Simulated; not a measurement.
**SiN₂H (sextet): correlated methods under varied settings**

Aim: run SiN₂H (sextet) at one geometry under a spread of methods and options, and see what each costs and gives.

Method: the settings change from run to run; program: unnamed code, Gaussian basis.

25 further runs of the same task are left out: 5 for a known fault of the program, 8 that didn't finish, 12 set aside as unsound or not needed. Runs told in other sessions of the task aren't counted.

## 1. The system

The geometry is a PBE0/def2-TZVP stationary point (not a proven minimum) of the parent state, kept for this charge and spin.

4 atoms, charge 0, spin multiplicity 6.

Atoms are counted from 1 here; the program's logs count them from 0.

Bond lengths: N1–Si2 1.595 Å, N1–H4 1.005 Å, Si2–N3 1.809 Å. Angles: Si2–N1–H4 144.7°, N1–Si2–N3 105.3°.

Coordinates:

```xyz
4

N     0.0000   -0.4850    1.2541
Si    0.0000    0.5242    0.0187
N     0.0000   -0.5264   -1.4541
H     0.0000   -0.5535    2.2570
```

## 2. CCSD on ROHF/def2-mTZVP

File in.yaml:

```yaml
crystal:
  periodic: [false, false, false]
  atoms:
    - {symbol: N, position_ang: [0.000000, -0.484969, 1.254083]}
    - {symbol: Si, position_ang: [0.000000, 0.524235, 0.018749]}
    - {symbol: N, position_ang: [0.000000, -0.526367, -1.454098]}
    - {symbol: H, position_ang: [0.000000, -0.553520, 2.257049]}
basis:
  gaussian: {orbitals: def2-mTZVP}
magnetization: {spin_polarized: false, initial_magnetization: 5}
correlation: {method: ccsd, electrons: outside_noble_gas}
output: {forces: true}
```

Launch:

```sh
$ dft run in.yaml --threads 1 --pin off --events-out ev --progress --plain --max-ram 2393MiB
```

The program printed:

```text
Functional definition: HF
  name "HF"
  cite "Fock, Z. Phys. 61, 126 (1930) doi:10.1007/BF01340294"
  parent pbe
  exchange = exact_x
  correlation = 0
526 factors; integrals over basis functions are off by at most 1.1e-3 eV
mean field evaluation 1: about -10830.3354 eV, gradient 3.1e1 eV
mean field evaluation 2: about -10830.3383 eV, gradient 3.1e1 eV
mean field evaluation 4: about -10833.6113 eV, gradient 1.3e1 eV
mean field evaluation 8: about -10835.6399 eV, gradient 3.9e0 eV
mean field evaluation 16: about -10835.9144 eV, gradient 5.3e-3 eV
mean field evaluation 32: about -10836.3503 eV, gradient 8.5e-5 eV
mean field evaluation 64: about -10835.9144 eV, gradient 6.2e-6 eV
mean field evaluation 96: about -10830.6085 eV, gradient 2.0e1 eV
mean field evaluation 128: about -10828.5142 eV, gradient 2.3e1 eV
mean field evaluation 160: about -10833.3689 eV, gradient 4.6e0 eV
mean field evaluation 192: about -10836.3503 eV, gradient 7.7e-3 eV
mean field evaluation 224: about -10833.5455 eV, gradient 3.7e-3 eV
mean field evaluation 256: about -10832.9870 eV, gradient 1.8e-1 eV
mean field evaluation 288: about -10834.1785 eV, gradient 1.8e-2 eV
mean field evaluation 320: about -10831.5273 eV, gradient 9.1e-1 eV
mean field evaluation 352: about -10831.0022 eV, gradient 3.1e0 eV
mean field evaluation 384: about -10830.9887 eV, gradient 1.4e-1 eV
mean field evaluation 416: about -10832.9391 eV, gradient 2.3e0 eV
mean field evaluation 448: about -10830.2246 eV, gradient 6.2e-1 eV
mean field evaluation 480: about -10835.6100 eV, gradient 1.4e1 eV
mean field evaluation 512: about -10834.1748 eV, gradient 7.0e-1 eV
mean field evaluation 544: about -10834.6352 eV, gradient 3.4e0 eV
mean field evaluation 576: about -10833.1764 eV, gradient 1.2e-2 eV
mean field evaluation 608: about -10835.8443 eV, gradient 1.1e1 eV
mean field evaluation 640: about -10832.9604 eV, gradient 1.3e0 eV
mean field evaluation 672: about -10831.1735 eV, gradient 1.3e0 eV
mean field evaluation 704: about -10831.6983 eV, gradient 6.1e0 eV
mean field evaluation 736: about -10833.4641 eV, gradient 5.8e0 eV
mean field evaluation 768: about -10830.9891 eV, gradient 8.6e-4 eV
mean field -10836.35026104 eV, -398.2285269511 hartree, gradient 1.6e-6 eV, S^2 8.750000; 13 other end points of the search recorded, 0 dependent functions left out
mean field evaluation 800: about -10836.2627 eV, gradient 7.6e-1 eV
mean field evaluation 832: about -10836.2749 eV, gradient 2.1e-3 eV
determinant -10836.35026104 eV, -398.2285269511 hartree, with singles and doubles -10845.56821616 eV, -398.5672805538 hartree
determinant -10835.91442703 eV, -398.2125103468 hartree, with singles and doubles -10845.06773184 eV, -398.5488880942 hartree
determinant -10834.17845924 eV, -398.1487147072 hartree, with singles and doubles -10843.65285899 eV, -398.4968924758 hartree
determinant -10833.90038716 eV, -398.1384957469 hartree, with singles and doubles -10842.97904679 eV, -398.4721303344 hartree
determinant -10833.76657385 eV, -398.1335781982 hartree, with singles and doubles -10843.11194269 eV, -398.4770141687 hartree
determinant -10833.54553908 eV, -398.1254553203 hartree, with singles and doubles -10842.54899382 eV, -398.4563261794 hartree
determinant -10833.17644442 eV, -398.1118913415 hartree, with singles and doubles -10842.57547386 eV, -398.4572993027 hartree
determinant -10832.98964249 eV, -398.1050264973 hartree, with singles and doubles -10842.42402669 eV, -398.4517337220 hartree
determinant -10836.35026104 eV, -398.2285269511 hartree, with singles and doubles -10845.57007209 eV, -398.5673487579 hartree
determinant -10835.91442703 eV, -398.2125103468 hartree, with singles and doubles -10845.07850560 eV, -398.5492840225 hartree
7 core orbitals not correlated: weight in the atoms' cores, before any rotation towards them, 1.000 or more for the frozen orbitals, at most 0.000 for the correlated occupied ones
reference -10836.35026104 eV, -398.2285269511 hartree; 10, 5 occupied and 46, 51 virtual orbitals, 526 factors
second order -7.93972158 eV of doubles, -0.21493909 eV of singles
cycle   1  -9.21981041 eV  change    6.4e-7 eV  update   1.6e-6
cycle   2  -9.21981014 eV  change    2.8e-7 eV  update   9.5e-7
cycle   3  -9.21980953 eV  change    6.1e-7 eV  update   6.0e-7
cycle   4  -9.21980940 eV  change    1.3e-7 eV  update   2.1e-7
cycle   5  -9.21980935 eV  change    5.2e-8 eV  update   1.3e-7
the calculation of the forces begins
Total energy: -10845.57007039 eV, -398.5673486954 hartree
Atom 0 at     0.000000    -0.484969     1.254083 Å, force    -0.000000    -4.266899     4.769969 eV/Å
Atom 1 at     0.000000     0.524235     0.018749 Å, force    -0.000000     5.236194    -3.483032 eV/Å
Atom 2 at     0.000000    -0.526367    -1.454098 Å, force    -0.000000    -1.069606    -1.630882 eV/Å
Atom 3 at     0.000000    -0.553520     2.257049 Å, force     0.000000     0.100312     0.343945 eV/Å
Dipole moment:     0.000000     0.157004     0.601845 e Å
```

It took 27 s on 1 thread of Arm Neoverse V1, shared host.

From the report: correlation -9.2198 eV; T1 0.031; largest double amplitude 0.02.

## 3. BCCD(T) on ROHF/STO-3G

Edit in.yaml of step 2 so:

```diff
@@ -8,5 +8,5 @@
 basis:
-  gaussian: {orbitals: def2-mTZVP}
+  gaussian: {orbitals: STO-3G}
 magnetization: {spin_polarized: false, initial_magnetization: 5}
-correlation: {method: ccsd, electrons: outside_noble_gas}
+correlation: {method: bccd_t, electrons: all}
 output: {forces: true}
```

Launched as before.

The program printed:

```text
Functional definition: HF
  name "HF"
  cite "Fock, Z. Phys. 61, 126 (1930) doi:10.1007/BF01340294"
  parent pbe
  exchange = exact_x
  correlation = 0
240 factors; integrals over basis functions are off by at most 2.2e-5 eV
mean field evaluation 1: about -10705.2727 eV, gradient 7.3e0 eV
mean field evaluation 2: about -10705.3265 eV, gradient 7.3e0 eV
mean field evaluation 4: about -10705.8749 eV, gradient 9.6e-1 eV
mean field evaluation 8: about -10705.8984 eV, gradient 3.3e-2 eV
mean field evaluation 16: about -10705.8397 eV, gradient 4.8e-1 eV
mean field evaluation 32: about -10705.8975 eV, gradient 1.9e-1 eV
mean field evaluation 64: about -10705.3822 eV, gradient 5.2e-1 eV
mean field evaluation 96: about -10705.3614 eV, gradient 8.0e-1 eV
mean field evaluation 128: about -10697.1025 eV, gradient 8.2e0 eV
mean field evaluation 160: about -10705.8955 eV, gradient 5.2e-1 eV
mean field evaluation 192: about -10702.4484 eV, gradient 5.3e-1 eV
mean field evaluation 224: about -10705.3426 eV, gradient 9.7e-2 eV
mean field -10705.89842509 eV, -393.4345104034 hartree, gradient 1.2e-6 eV, S^2 8.750000; 8 other end points of the search recorded, 0 dependent functions left out
determinant -10705.89842509 eV, -393.4345104034 hartree, with singles and doubles -10708.15095847 eV, -393.5172894785 hartree
determinant -10705.39760380 eV, -393.4161055606 hartree, with singles and doubles -10707.53538200 eV, -393.4946674603 hartree
determinant -10702.84919812 eV, -393.3224533792 hartree, with singles and doubles -10705.58405574 eV, -393.4229575430 hartree
determinant -10702.44891944 eV, -393.3077434090 hartree, with singles and doubles -10704.55011153 eV, -393.3849607939 hartree
reference -10705.89842509 eV, -393.4345104034 hartree; 17, 12 occupied and 3, 8 virtual orbitals, 240 factors
second order -1.44628088 eV of doubles, -0.11572059 eV of singles
cycle   1  -2.25352105 eV  change   -9.9e-4 eV  update   1.1e-2
cycle   2  -2.24569775 eV  change    7.8e-3 eV  update   3.7e-3
cycle   3  -2.24225531 eV  change    3.4e-3 eV  update   2.0e-3
cycle   4  -2.24160371 eV  change    6.5e-4 eV  update   8.0e-4
cycle   5  -2.24191058 eV  change   -3.1e-4 eV  update   3.9e-4
cycle   6  -2.24196269 eV  change   -5.2e-5 eV  update   1.7e-4
cycle   7  -2.24199842 eV  change   -3.6e-5 eV  update   6.0e-5
cycle   8  -2.24201747 eV  change   -1.9e-5 eV  update   2.8e-5
cycle   9  -2.24201991 eV  change   -2.4e-6 eV  update   1.4e-5
cycle  10  -2.24201907 eV  change    8.4e-7 eV  update   6.6e-6
cycle  11  -2.24201838 eV  change    6.9e-7 eV  update   3.5e-6
cycle  12  -2.24201934 eV  change   -9.7e-7 eV  update   1.8e-6
cycle  13  -2.24202029 eV  change   -9.5e-7 eV  update   9.8e-7
cycle  14  -2.24202028 eV  change    1.4e-8 eV  update   4.4e-7
cycle  15  -2.24202028 eV  change   -2.8e-9 eV  update   2.2e-7
perturbative correction -0.04340627 eV, -0.0015951509 hartree
the calculation of the forces begins
Total energy: -10708.18385164 eV, -393.5184982800 hartree
Atom 0 at     0.000000    -0.484969     1.254083 Å, force    -0.000000    -6.251492     4.087593 eV/Å
Atom 1 at     0.000000     0.524235     0.018749 Å, force     0.000000     8.650209    -3.131164 eV/Å
Atom 2 at     0.000000    -0.526367    -1.454098 Å, force     0.000000    -2.667980    -3.536649 eV/Å
Atom 3 at     0.000000    -0.553520     2.257049 Å, force    -0.000000     0.269263     2.580220 eV/Å
Dipole moment:    -0.000000     0.265461     0.388792 e Å
```

It took 2.3 s on 1 thread of Arm Neoverse V1, shared host.

From the report: correlation -2.2854 eV; largest double amplitude 0.05.

## 4. CCSD/cc-pVDZ

Edit in.yaml of step 3 so:

```diff
@@ -8,5 +8,7 @@
 basis:
-  gaussian: {orbitals: STO-3G}
-magnetization: {spin_polarized: false, initial_magnetization: 5}
-correlation: {method: bccd_t, electrons: all}
+  gaussian: {orbitals: cc-pVDZ}
+magnetization: {spin_polarized: true, initial_magnetization: 5}
+hamiltonian: {xc: {name: PBE0}}
+correlation: {method: ccsd, electrons: outside_noble_gas, diis_vectors: 12}
+accuracy: high
 output: {forces: true}
```

Launched as before.

The program printed:

```text
Functional definition: PBE0
  name "PBE0"
  cite "Adamo & Barone, J. Chem. Phys. 110, 6158 (1999) doi:10.1063/1.478522"
  cite "Perdew, Burke & Ernzerhof, Phys. Rev. Lett. 77, 3865 (1996) doi:10.1103/PhysRevLett.77.3865"
  parent pbe
  parameter a = 0.25
  parameter kappa = 0.804
  parameter beta = 0.06672455060314922
  exchange = (1 - a)*pbe_x(kappa = kappa, mu = beta*pi^2/3) + a*exact_x
  correlation = pbe_c(beta = beta)
1092 factors; integrals over basis functions are off by at most 3.6e-9 eV
mean field evaluation 1: about -10849.5153 eV, gradient 3.9e1 eV
mean field evaluation 2: about -10849.6337 eV, gradient 3.9e1 eV
mean field evaluation 4: about -10855.1726 eV, gradient 1.8e1 eV
mean field evaluation 8: about -10857.5675 eV, gradient 1.7e0 eV
mean field evaluation 16: about -10857.6412 eV, gradient 2.2e-2 eV
mean field evaluation 32: about -10858.1310 eV, gradient 1.4e-1 eV
mean field evaluation 64: about -10858.0514 eV, gradient 8.5e-1 eV
mean field evaluation 96: about -10858.1106 eV, gradient 1.3e0 eV
mean field -10858.13349667 eV, -399.0290460955 hartree, gradient 2.4e-8 eV, S^2 8.762011; 5 other end points of the search recorded, 0 dependent functions left out
7 core orbitals not correlated: weight in the atoms' cores, before any rotation towards them, 1.000 or more for the frozen orbitals, at most 0.000 for the correlated occupied ones
reference -10835.17150593 eV, -398.1852085000 hartree; 10, 5 occupied and 34, 39 virtual orbitals, 1092 factors
second order -7.93808541 eV of doubles, -0.26661820 eV of singles
cycle   1  -8.67542109 eV  change   -4.7e-1 eV  update   7.3e-2
cycle   2  -8.88800349 eV  change   -2.1e-1 eV  update   2.6e-2
cycle   3  -8.97477293 eV  change   -8.7e-2 eV  update   1.2e-2
cycle   4  -8.97910693 eV  change   -4.3e-3 eV  update   4.7e-3
cycle   5  -8.97856326 eV  change    5.4e-4 eV  update   2.2e-3
cycle   6  -8.97938222 eV  change   -8.2e-4 eV  update   1.1e-3
cycle   7  -8.97945936 eV  change   -7.7e-5 eV  update   4.9e-4
cycle   8  -8.97946620 eV  change   -6.8e-6 eV  update   2.5e-4
cycle   9  -8.97943340 eV  change    3.3e-5 eV  update   1.3e-4
cycle  10  -8.97941753 eV  change    1.6e-5 eV  update   7.8e-5
cycle  11  -8.97943131 eV  change   -1.4e-5 eV  update   4.6e-5
cycle  12  -8.97943377 eV  change   -2.5e-6 eV  update   2.4e-5
cycle  13  -8.97943109 eV  change    2.7e-6 eV  update   1.1e-5
cycle  14  -8.97943238 eV  change   -1.3e-6 eV  update   4.9e-6
cycle  15  -8.97943220 eV  change    1.8e-7 eV  update   2.2e-6
cycle  16  -8.97943150 eV  change    7.0e-7 eV  update   9.1e-7
cycle  17  -8.97943114 eV  change    3.6e-7 eV  update   3.9e-7
cycle  18  -8.97943094 eV  change    2.0e-7 eV  update   1.6e-7
cycle  19  -8.97943094 eV  change    6.7e-9 eV  update   7.2e-8
cycle  20  -8.97943097 eV  change   -3.0e-8 eV  update   3.6e-8
cycle  21  -8.97943098 eV  change   -1.1e-8 eV  update   2.3e-8
cycle  22  -8.97943079 eV  change    1.9e-7 eV  update   8.4e-8
cycle  23  -8.97943077 eV  change    2.6e-8 eV  update   3.2e-8
cycle  24  -8.97943075 eV  change    1.9e-8 eV  update   1.3e-8
cycle  25  -8.97943074 eV  change    2.9e-9 eV  update   5.7e-9
cycle  26  -8.97943074 eV  change    1.9e-9 eV  update   2.0e-9
cycle  27  -8.97943074 eV  change  -3.5e-10 eV  update  7.5e-10
the calculation of the forces begins
Total energy: -10844.15093668 eV, -398.5151964933 hartree
Atom 0 at     0.000000    -0.484969     1.254083 Å, force    -0.000000    -4.815085     5.221982 eV/Å
Atom 1 at     0.000000     0.524235     0.018749 Å, force     0.000000     6.213605    -3.515605 eV/Å
Atom 2 at     0.000000    -0.526367    -1.454098 Å, force    -0.000000    -1.505320    -2.249970 eV/Å
Atom 3 at     0.000000    -0.553520     2.257049 Å, force    -0.000000     0.106800     0.543593 eV/Å
Dipole moment:     0.000000     0.073393     0.546726 e Å
```

Run time: 37 s. Hardware: 1 thread of Arm Neoverse V1, shared host.

From the report: ⟨S²⟩ of the determinant 8.762 (pure sextet: 8.75); correlation -8.9794 eV; T1 0.012; largest double amplitude 0.03. The orbitals are Kohn-Sham ones, so correlation energy and T1 don't compare with those on Hartree-Fock orbitals.

## 5. CCSD(T) on UHF/cc-pVDZ

Edit in.yaml of step 4 so:

```diff
@@ -10,5 +10,3 @@
 magnetization: {spin_polarized: true, initial_magnetization: 5}
-hamiltonian: {xc: {name: PBE0}}
-correlation: {method: ccsd, electrons: outside_noble_gas, diis_vectors: 12}
-accuracy: high
+correlation: {method: ccsd_t, electrons: all}
 output: {forces: true}
```

Same command.

The program printed:

```text
Functional definition: HF
  name "HF"
  cite "Fock, Z. Phys. 61, 126 (1930) doi:10.1007/BF01340294"
  parent pbe
  exchange = exact_x
  correlation = 0
501 factors; integrals over basis functions are off by at most 1.3e-3 eV
mean field evaluation 1: about -10831.3813 eV, gradient 1.9e1 eV
mean field evaluation 2: about -10831.3873 eV, gradient 1.9e1 eV
mean field evaluation 4: about -10833.9176 eV, gradient 3.5e0 eV
mean field evaluation 8: about -10835.0139 eV, gradient 1.3e0 eV
mean field evaluation 16: about -10835.1893 eV, gradient 8.2e-3 eV
mean field evaluation 32: about -10831.3837 eV, gradient 1.9e1 eV
mean field evaluation 64: about -10835.1893 eV, gradient 6.2e-5 eV
mean field evaluation 96: about -10833.5374 eV, gradient 1.1e-1 eV
mean field evaluation 128: about -10832.6230 eV, gradient 1.1e1 eV
mean field evaluation 160: about -10832.7834 eV, gradient 1.0e-1 eV
mean field evaluation 192: about -10833.1327 eV, gradient 3.1e-4 eV
mean field evaluation 224: about -10833.6180 eV, gradient 5.2e0 eV
mean field evaluation 256: about -10835.6424 eV, gradient 4.5e-3 eV
mean field evaluation 288: about -10832.6785 eV, gradient 2.5e0 eV
mean field evaluation 320: about -10831.8394 eV, gradient 1.2e0 eV
mean field evaluation 352: about -10833.5376 eV, gradient 5.6e-4 eV
mean field evaluation 384: about -10831.1769 eV, gradient 1.6e1 eV
mean field evaluation 416: about -10831.3771 eV, gradient 8.5e0 eV
mean field evaluation 448: about -10832.1813 eV, gradient 1.3e-1 eV
mean field evaluation 480: about -10828.6917 eV, gradient 1.8e1 eV
mean field evaluation 512: about -10831.8475 eV, gradient 1.4e0 eV
mean field evaluation 544: about -10832.7836 eV, gradient 9.8e-4 eV
mean field evaluation 576: about -10833.1327 eV, gradient 4.5e-3 eV
mean field evaluation 608: about -10833.0645 eV, gradient 4.7e-4 eV
mean field evaluation 640: about -10835.1893 eV, gradient 9.5e-3 eV
mean field evaluation 672: about -10835.1596 eV, gradient 6.3e-1 eV
mean field evaluation 704: about -10833.3881 eV, gradient 9.7e-1 eV
mean field evaluation 736: about -10831.9468 eV, gradient 1.1e-3 eV
mean field -10835.64235264 eV, -398.2025117973 hartree, gradient 1.1e-6 eV, S^2 8.782673; 15 other end points of the search recorded, 0 dependent functions left out
determinant -10835.64235264 eV, -398.2025117973 hartree, with singles and doubles -10844.51039872 eV, -398.5284064799 hartree
determinant -10835.18929386 eV, -398.1858621943 hartree, with singles and doubles -10844.00318580 eV, -398.5097667489 hartree
determinant -10833.53763520 eV, -398.1251648579 hartree, with singles and doubles -10842.73656945 eV, -398.4632194565 hartree
determinant -10833.26316793 eV, -398.1150783720 hartree, with singles and doubles -10842.95763004 eV, -398.4713432835 hartree
determinant -10833.13268128 eV, -398.1102830758 hartree, with singles and doubles -10841.90775212 eV, -398.4327609814 hartree
determinant -10833.06451898 eV, -398.1077781578 hartree, with singles and doubles -10842.20340789 eV, -398.4436261307 hartree
determinant -10832.78364509 eV, -398.0974562327 hartree, with singles and doubles -10841.46030723 eV, -398.4163176850 hartree
determinant -10832.18255865 eV, -398.0753667133 hartree, with singles and doubles -10841.24976910 eV, -398.4085805512 hartree
determinant -10835.64235264 eV, -398.2025117973 hartree, with singles and doubles -10844.51232715 eV, -398.5284773483 hartree
determinant -10835.18929386 eV, -398.1858621943 hartree, with singles and doubles -10844.01427015 eV, -398.5101740910 hartree
reference -10835.64235264 eV, -398.2025117973 hartree; 17, 12 occupied and 34, 39 virtual orbitals, 501 factors
second order -7.74877252 eV of doubles, -0.00000000 eV of singles
cycle   1  -8.86997583 eV  change   -1.3e-6 eV  update   3.3e-6
cycle   2  -8.86997626 eV  change   -4.3e-7 eV  update   2.0e-6
cycle   3  -8.86997622 eV  change    4.0e-8 eV  update   1.3e-6
cycle   4  -8.86997491 eV  change    1.3e-6 eV  update   4.7e-7
cycle   5  -8.86997444 eV  change    4.7e-7 eV  update   2.6e-7
cycle   6  -8.86997464 eV  change   -2.0e-7 eV  update   1.4e-7
perturbative correction -0.22134453 eV, -0.0081342615 hartree
the calculation of the forces begins
Total energy: -10844.73367180 eV, -398.5366116143 hartree
Atom 0 at     0.000000    -0.484969     1.254083 Å, force     0.000000    -4.854887     5.230180 eV/Å
Atom 1 at     0.000000     0.524235     0.018749 Å, force    -0.000000     6.310812    -3.559041 eV/Å
Atom 2 at     0.000000    -0.526367    -1.454098 Å, force     0.000000    -1.540706    -2.252958 eV/Å
Atom 3 at     0.000000    -0.553520     2.257049 Å, force     0.000000     0.084781     0.581819 eV/Å
Dipole moment:     0.000000     0.050342     0.546168 e Å
```

Run time: 69 s. Hardware: 1 thread of Arm Neoverse V1, shared host.

From the report: ⟨S²⟩ of the determinant 8.783 (pure sextet: 8.75); correlation -9.0913 eV; T1 0.017; largest double amplitude 0.03.

(Part 1 of 2 ends here.)
